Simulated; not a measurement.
According to the unnamed program at the PBE level (PAW), MgS in the rock salt structure (Fm-3m) relaxes to a = 5.230 Å. Mg has 6 nearest neighbours from 2.61 Å (octahedral); S has 6 nearest neighbours from 2.61 Å (octahedral). Against the elements it lies at -1.44 eV/atom, with no fitted shifts.

It is gapped at this level: 2.76 eV (indirect). The valence maximum lies at Γ and the conduction minimum at X (3 equivalent valleys). The electron mass is 0.29, 0.29, 0.52 mₑ (principal values).

An equation-of-state fit gives a bulk modulus of 73.9 GPa.

Measured, for comparison: a (Å) 5.188 [static lattice; 0 K; as given in Tamar Goldzak, Xiao Wang, Hong-Zhou Ye et al., The Journal of Chemical Physics (2022), arXiv:2208.04865] against 5.230; B₀ (GPa) 81.0 [static lattice; 0 K; as given in Tamar Goldzak, Xiao Wang, Hong-Zhou Ye et al., The Journal of Chemical Physics (2022), arXiv:2208.04865] against 73.9; ΔH_f (eV/atom) -1.79 [room temperature; 298 K; as given in Yubo Zhang, Daniil A. Kitchaev, Julia Yang et al., npj Computational Materials (2018), doi:10.1038/s41524-018-0065-z] against -1.44. The calculation is for a static lattice.

Symmetry was held in the PBE relaxation. The references are the lowest solids computed at this level, not always the standard phases.

Potentials: the earlier of the program's two PAW sets.
